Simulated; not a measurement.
System: cuprite Ag2O. Method: r²SCAN (plane waves, PAW).

Settings: plane-wave cutoff 560 eV, 8×8×8 k mesh, Fermi–Dirac smearing 0.01 eV, no spin polarisation, scalar-relativistic PAW data made under PBE.

The direct gap at Γ against volume; x = 100 ln(V/17.939 Å³). One gap is withheld.

```json
[
 {"V (Å³/atom)": "16.863", "x": "-6.19", "gap (eV)": "0.338"},
 {"V (Å³/atom)": "17.222", "x": "-4.08", "gap (eV)": "0.303"},
 {"V (Å³/atom)": "17.580", "x": "-2.02", "gap (eV)": "0.270"},
 {"V (Å³/atom)": "17.939", "x": "0.00", "gap (eV)": "0.240"},
 {"V (Å³/atom)": "18.298", "x": "1.98", "gap (eV)": "0.213"},
 {"V (Å³/atom)": "18.657", "x": "3.92", "gap (eV)": "0.188"},
 {"V (Å³/atom)": "19.016", "x": "5.83", "gap (eV)": "?"}
]
```

Q: Fit a straight line to the rows shown, give the volume deformation potential and predict the withheld gap.

A: Means of the 6 rows: x̄ = -1.065, ȳ = 0.2587 eV. Σ(x − x̄)(y − ȳ) = -1.0623 and Σ(x − x̄)² = 71.524, so the slope is -0.0149 eV per unit of x, and dE_g/d ln V = -1.5 eV. At x = 5.83: 0.2587 + (-0.0149) × (5.83 − (-1.065)) = 0.156 eV. The run gives 0.165 eV, 0.009 eV above the line, as the curve bends the same way over all rows.

Measured, for comparison: band gap 1.2 eV (temperature not stated, no zero-point or thermal correction, photoconductivity; as tabulated in He and Franchini (2017), arXiv:1706.08159).

Spin–orbit coupling is not included.
